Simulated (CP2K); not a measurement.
# PBE0/def2-SVPD run of CHCl2F (dichlorofluoromethane)

What is the energy change on altering one bond length of CHCl2F (dichlorofluoromethane) at PBE0/def2-SVPD? 

The results are computed with CP2K 2026.2.

**The experiment to reproduce.**

From NIST CCCBDB, for the gas: dipole moment 1.29 D.

How close the calculation comes is told below.

**1. The structure to begin with**

CHCl2F: 5 atoms, total charge 0, spin state singlet. As SMILES, `FC(Cl)Cl`. Geometry: relaxed at PBE0-D4/def2-TZVP.

Bond lengths: F1–C2 1.340 Å, C2–Cl3 1.759 Å, C2–Cl4 1.759 Å, C2–H5 1.088 Å. Angles: F1–C2–Cl3 109.4°, F1–C2–Cl4 109.4°, Cl3–C2–Cl4 111.6°, F1–C2–H5 109.7°, Cl3–C2–H5 108.4°, Cl4–C2–H5 108.4°.

**2. The energy at PBE0/def2-SVPD**

molecule.xyz

```xyz
5

F     -0.590600     0.132500     1.230400
C      0.006400     0.099400     0.030700
Cl     1.459900    -0.886800     0.126900
Cl    -1.120400    -0.525200    -1.167100
H      0.294600     1.106400    -0.262500
```

gas.inp

```
&GLOBAL
 PROJECT_NAME gas
 RUN_TYPE ENERGY
 PRINT_LEVEL MEDIUM
&END GLOBAL

&FORCE_EVAL
 METHOD QUICKSTEP
 &DFT
  BASIS_SET_FILE_NAME ./def2_svpd.basis
  POTENTIAL_FILE_NAME POTENTIAL
  &QS
   METHOD GAPW
   EPS_DEFAULT 1.0E-10
  &END QS
  &MGRID
   CUTOFF 280
   REL_CUTOFF 50
   NGRIDS 4
  &END MGRID
  &POISSON
   PERIODIC NONE
   POISSON_SOLVER MULTIPOLE
  &END POISSON
  &SCF
   SCF_GUESS ATOMIC
   EPS_SCF 1.0E-07
   MAX_SCF 80
   ADDED_MOS 5
   &DIAGONALIZATION
    ALGORITHM STANDARD
   &END DIAGONALIZATION
   &MIXING
    METHOD DIRECT_P_MIXING
    ALPHA 0.4
   &END MIXING
  &END SCF
  &XC
   &XC_FUNCTIONAL
    &HYB_GGA_XC_PBEH
    &END HYB_GGA_XC_PBEH
   &END XC_FUNCTIONAL
   &HF
    FRACTION 0.25
    &SCREENING
     EPS_SCHWARZ 1.0E-10
    &END SCREENING
    &MEMORY
     MAX_MEMORY 1050
    &END MEMORY
   &END HF
  &END XC
  &PRINT
   &MOMENTS
    PERIODIC F
    REFERENCE COM
    MAX_MOMENT 1
   &END MOMENTS
   &MO ON
    ENERGIES T
    OCCUPATION_NUMBERS T
    NDIGITS 6
    &EACH
     QS_SCF 0
    &END EACH
    ADD_LAST NUMERIC
   &END MO
   &LOWDIN ON
   &END LOWDIN
   &HIRSHFELD OFF
   &END HIRSHFELD
  &END PRINT
 &END DFT
 &SUBSYS
  &CELL
   ABC 11.2 10.6 11
   PERIODIC NONE
  &END CELL
  &TOPOLOGY
   COORD_FILE_NAME molecule.xyz
   COORD_FILE_FORMAT XYZ
   &CENTER_COORDINATES
   &END CENTER_COORDINATES
  &END TOPOLOGY
  &KIND F
   BASIS_SET def2-SVPD
   POTENTIAL ALL
   LEBEDEV_GRID 194
   RADIAL_GRID 100
  &END KIND
  &KIND C
   BASIS_SET def2-SVPD
   POTENTIAL ALL
   LEBEDEV_GRID 194
   RADIAL_GRID 100
  &END KIND
  &KIND Cl
   BASIS_SET def2-SVPD
   POTENTIAL ALL
   LEBEDEV_GRID 194
   RADIAL_GRID 100
  &END KIND
  &KIND H
   BASIS_SET def2-SVPD
   POTENTIAL ALL
   LEBEDEV_GRID 194
   RADIAL_GRID 100
  &END KIND
 &END SUBSYS
&END FORCE_EVAL
```

On the command line:

```sh
$ OMP_NUM_THREADS=1 cp2k.psmp -i gas.inp -o gas.out
```

What it wrote:

```text
CP2K| version string:                                       CP2K version 2026.2
[...]
 GLOBAL| Method name                                                        CP2K
[...]
 GLOBAL| Run type                                                         ENERGY
[...]
 DFT| Spin restricted Kohn-Sham (RKS) calculation                            RKS
 DFT| Multiplicity                                                             1
[...]
 DFT| Charge                                                                   0
[...]
 FUNCTIONAL| HYB_GGA_XC_PBEH:
[...]
 QS| Method:                                                                GAPW
[...]
 QS| Density cutoff [a.u.]:                                                140.0
[...]
 QS| Relative density cutoff [a.u.]:                                        25.0
[...]
                             - Atoms:                                          5
[...]
                             - Spherical basis functions:                    105
[...]
 Number of electrons:                                                         50
[...]
     1 P_Mix/Diag. 0.40E+00    7.1     0.62117641     -1058.7681507739 -1.06E+03
[...]
    14 DIIS/Diag.  0.24E-06    1.9     0.00000008     -1058.1244924142  4.55E-13
  *** SCF run converged in    14 steps ***
[...]
  Overlap energy of the core charge distribution:               0.00000098817666
  Self energy of the core charge distribution:               -532.77146305613724
  Core Hamiltonian energy:                                   -542.48678598814581
  Hartree energy:                                             130.49229451444933
  Exchange-correlation energy:                                -10.72724559881233
  Hartree-Fock Exchange energy:                               -17.64775044809605
[...]
                     Mulliken Population Analysis
 #  Atom  Element  Kind  Atomic population                           Net charge
       1     F        1          9.362575                             -0.362575
       2     C        2          5.159312                              0.840688
       3     Cl       3         17.311325                             -0.311325
       4     Cl       3         17.311354                             -0.311354
       5     H        4          0.855434                              0.144566
 # Total charge                             50.000000                 -0.000000
[...]
  Dipole moment [Debye]
    X=  0.4068373E+00 Y=  0.1121679E+01 Z= -0.4941572E+00  Total=      1.2914612
 ENERGY| Total FORCE_EVAL ( QS ) energy [hartree]          -1058.124492414229280
[...]
```

It took 34 s on 1 thread of Arm Neoverse V1, shared host; peak memory 0.81 GiB.

**3. The distorted shape at the same level**

calc.inp

```
&GLOBAL
   PROJECT_NAME calc
   RUN_TYPE ENERGY
   PRINT_LEVEL MEDIUM
&END GLOBAL
&FORCE_EVAL
   METHOD Quickstep
   &DFT
      BASIS_SET_FILE_NAME ./def2_svpd.basis
      POTENTIAL_FILE_NAME POTENTIAL
      &QS
         METHOD GAPW
         EPS_DEFAULT 1.0E-10
      &END QS
      &MGRID
         CUTOFF 280
         REL_CUTOFF 50
         NGRIDS 4
      &END MGRID
      &POISSON
         PERIODIC NONE
         POISSON_SOLVER MULTIPOLE
      &END POISSON
      &SCF
         SCF_GUESS ATOMIC
         EPS_SCF 1.0E-06
         MAX_SCF 30
         &OT
            MINIMIZER DIIS
            PRECONDITIONER FULL_ALL
         &END OT
         &OUTER_SCF
            EPS_SCF 1.0E-06
            MAX_SCF 10
         &END OUTER_SCF
      &END SCF
      &XC
         &XC_FUNCTIONAL
            &HYB_GGA_XC_PBEH
            &END HYB_GGA_XC_PBEH
         &END XC_FUNCTIONAL
         &HF
            FRACTION 0.25
            &SCREENING
               EPS_SCHWARZ 1.0E-10
            &END SCREENING
            &MEMORY
               MAX_MEMORY 1050
            &END MEMORY
         &END HF
      &END XC
      &PRINT
         &MOMENTS
            PERIODIC F
            REFERENCE COM
            MAX_MOMENT 1
         &END MOMENTS
         &MO_CUBES
            NLUMO 1
            NHOMO -1
            WRITE_CUBE F
         &END MO_CUBES
         &LOWDIN ON
         &END LOWDIN
         &HIRSHFELD OFF
         &END HIRSHFELD
      &END PRINT
   &END DFT
   &SUBSYS
      &CELL
         ABC 11.2 10.6 11.6
         PERIODIC NONE
      &END CELL
      &COORD
         F     -0.889116     0.149051     1.830283
         C      0.006400     0.099400     0.030700
         Cl     1.459900    -0.886800     0.126900
         Cl    -1.120400    -0.525200    -1.167100
         H      0.294600     1.106400    -0.262500
      &END COORD
      &TOPOLOGY
         &CENTER_COORDINATES
         &END CENTER_COORDINATES
      &END TOPOLOGY
      &KIND F
         BASIS_SET def2-SVPD
         POTENTIAL ALL
         LEBEDEV_GRID 194
         RADIAL_GRID 100
      &END KIND
      &KIND C
         BASIS_SET def2-SVPD
         POTENTIAL ALL
         LEBEDEV_GRID 194
         RADIAL_GRID 100
      &END KIND
      &KIND Cl
         BASIS_SET def2-SVPD
         POTENTIAL ALL
         LEBEDEV_GRID 194
         RADIAL_GRID 100
      &END KIND
      &KIND H
         BASIS_SET def2-SVPD
         POTENTIAL ALL
         LEBEDEV_GRID 194
         RADIAL_GRID 100
      &END KIND
   &END SUBSYS
&END FORCE_EVAL
```

On the command line:

```sh
$ OMP_NUM_THREADS=1 cp2k.psmp -i calc.inp > calc.out 2>&1
```

What it wrote:

```text
CP2K| version string:                                       CP2K version 2026.2
[...]
 GLOBAL| Method name                                                        CP2K
[...]
 GLOBAL| Run type                                                         ENERGY
[...]
 DFT| Spin restricted Kohn-Sham (RKS) calculation                            RKS
 DFT| Multiplicity                                                             1
[...]
 DFT| Charge                                                                   0
[...]
 FUNCTIONAL| HYB_GGA_XC_PBEH:
[...]
 QS| Method:                                                                GAPW
[...]
 QS| Density cutoff [a.u.]:                                                140.0
[...]
 QS| Relative density cutoff [a.u.]:                                        25.0
[...]
                             - Atoms:                                          5
[...]
                             - Spherical basis functions:                    105
[...]
 Number of electrons:                                                         50
[...]
     1 OT DIIS     0.15E+00    7.1     0.48014130      -996.7405093193 -9.97E+02
[...]
     9 OT DIIS     0.15E+00    2.0     0.00000094     -1058.0237592304 -4.69E-09
  *** SCF run converged in     9 steps ***
[...]
  Overlap energy of the core charge distribution:               0.00000097205149
  Self energy of the core charge distribution:               -532.77146305613724
  Core Hamiltonian energy:                                   -543.07017402129316
  Hartree energy:                                             131.13964378063986
  Exchange-correlation energy:                                -10.60997485261937
  Hartree-Fock Exchange energy:                               -17.58534915685880
[...]
                     Mulliken Population Analysis
 #  Atom  Element  Kind  Atomic population                           Net charge
       1     F        1          9.420100                             -0.420100
       2     C        2          5.373174                              0.626826
       3     Cl       3         17.209376                             -0.209376
       4     Cl       3         17.209331                             -0.209331
       5     H        4          0.788019                              0.211981
 # Total charge                             50.000000                  0.000000
[...]
  Dipole moment [Debye]
    X=  0.1766663E+01 Y=  0.3396765E+00 Z= -0.3418515E+01  Total=      3.8629941
[...]
 HOMO - LUMO gap [eV] :    5.863652
 ENERGY| Total FORCE_EVAL ( QS ) energy [hartree]          -1058.023759230416090
[...]
```

Run time: 83 s. Hardware: 1 thread of Arm Neoverse V1, shared host; peak memory 0.8 GiB.

**4. What came out**

At PBE0/def2-SVPD:

```
                                                         quantity           value
                                        first shape: total energy  -1058.12449 Eh
                                       first shape: dipole moment          1.29 D
                                         first shape: HOMO energy        -9.27 eV
                                         first shape: LUMO energy        -0.51 eV
                                       first shape: HOMO–LUMO gap         8.76 eV
                                    distorted shape: total energy  -1058.02376 Eh
                                   distorted shape: dipole moment          3.86 D
                                     distorted shape: HOMO energy        -9.83 eV
                                     distorted shape: LUMO energy        -3.96 eV
                                   distorted shape: HOMO–LUMO gap         5.86 eV
energy change with the F1–C2 bond stretched from 1.340 to 2.011 Å        2.741 eV
```

In words: With the F1–C2 bond stretched from 1.340 to 2.011 Å the energy rises by 2.74 eV (264 kJ/mol). The first shape isn't relaxed at this level, so the change isn't measured from a minimum. The measured dipole moment is 1.29 D (NIST CCCBDB); the computed value is within 0.01 D. Mulliken charges (distorted shape) run from -0.42 on F1 to +0.63 on C2; in a basis this large or diffuse they mean little.
